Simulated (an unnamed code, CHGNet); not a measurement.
## Ladder of methods for the enthalpy of formation of zinc-blende ZnSe

Reference value: -0.85 eV/atom (measured, 298 K, no zero-point or thermal correction; as tabulated in Zhang et al. (2018), doi:10.1038/s41524-018-0065-z).

```json
[
 {"level (code)": "CHGNet-r²SCAN", "value (eV/atom)": "-0.848"},
 {"level (code)": "LDA (unnamed code)", "value (eV/atom)": "-0.668"},
 {"level (code)": "PBE (unnamed code)", "value (eV/atom)": "?"},
 {"level (code)": "PBEsol (unnamed code)", "value (eV/atom)": "-0.672"},
 {"level (code)": "RPBE (unnamed code)", "value (eV/atom)": "-0.690"},
 {"level (code)": "PBE-D3(BJ) (unnamed code)", "value (eV/atom)": "?"},
 {"level (code)": "PBEsol-D3(BJ) (unnamed code)", "value (eV/atom)": "?"},
 {"level (code)": "rVV10 (unnamed code)", "value (eV/atom)": "-0.688"},
 {"level (code)": "r²SCAN-D4 (unnamed code)", "value (eV/atom)": "-0.844"},
 {"level (code)": "HSE06 (unnamed code)", "value (eV/atom)": "-0.876"},
 {"level (code)": "PBE0 (unnamed code)", "value (eV/atom)": "-0.880"},
 {"level (code)": "Hartree–Fock (unnamed code)", "value (eV/atom)": "?"}
]
```

**Question.** Some entries are withheld; supply them.

**Answer.** 
- PBE (unnamed code), value (eV/atom): -0.714
- PBE-D3(BJ) (unnamed code), value (eV/atom): -0.660
- PBEsol-D3(BJ) (unnamed code), value (eV/atom): -0.605
- Hartree–Fock (unnamed code), value (eV/atom): -1.380

Differences against the reference: CHGNet-r²SCAN +0.002 eV/atom, LDA +0.182 eV/atom, PBE +0.136 eV/atom, PBEsol +0.178 eV/atom, RPBE +0.160 eV/atom, PBE-D3(BJ) +0.190 eV/atom, PBEsol-D3(BJ) +0.245 eV/atom, rVV10 +0.162 eV/atom, r²SCAN-D4 +0.006 eV/atom, HSE06 -0.026 eV/atom, PBE0 -0.030 eV/atom, Hartree–Fock -0.530 eV/atom.

Once the reference is moved by up to 0.030 eV/atom (a margin picked here for doubts on the reference and the settings, and for temperature and zero-point motion) and values within 0.010 eV/atom count as equal, the nearest can be CHGNet-r²SCAN (+0.002 eV/atom), r²SCAN-D4 (+0.006 eV/atom), HSE06 (-0.026 eV/atom) or PBE0 (-0.030 eV/atom). Of all the levels in the table, Hartree–Fock (-0.530 eV/atom) lies farthest from the reference. Within 0.3 eV/atom: CHGNet-r²SCAN, LDA, PBE, PBEsol, RPBE, PBE-D3(BJ), PBEsol-D3(BJ), rVV10, r²SCAN-D4, HSE06, PBE0.

The reference isn't brought to a static lattice, while the calculations are for one, so the differences are not the levels' errors alone.  RPBE: an element that serves as reference has a cell well above its measured volume. HSE06: exact exchange on metals is sensitive to the k mesh and can open a false gap. HSE06: the run warned that the count of filled bands differs between k points. Hartree–Fock: the cell is over a tenth larger than the published one: the level's own overestimate first of all, though another phase or state, or a fault of the published cell, is possible. Each level is taken at its own relaxed cell. Cutoffs and k meshes differ between the levels. The unnamed code's density-functional and Hartree–Fock values are scalar-relativistic unless marked +SOC, with PAW data made under PBE.

Machine-learned potentials (CHGNet-r²SCAN) are trained on DFT data: a solid inside that data is no test of them.

Differences are worked out from the printed values.
